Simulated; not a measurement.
A calculation on rock-salt KI returned lattice constant a 7.144 Å, bulk modulus 11.1 GPa.

For reference: bulk modulus 12.7 GPa (measured, 4 K, zero-point motion not removed; as tabulated in Doll and Stoll (1998), arXiv:cond-mat/9801031).

Problem. Which level of theory produced these numbers?
(A) PBEsol+SOC
(B) PBE
(C) PBE+SOC
(D) HSE06

Solution. D, HSE06

The others give: PBE+SOC 7.185 Å, 10.5 GPa; PBEsol+SOC 7.009 Å, 12.1 GPa; PBE 7.182 Å, 10.6 GPa.

Unless a cell is named, each level is at its own relaxed cell (HSE06 45.57, PBE 46.31, PBE+SOC 46.37, PBEsol+SOC 43.05 Å³/atom).

The program's density-functional and Hartree–Fock values are scalar-relativistic unless marked +SOC, with PAW data made under PBE.
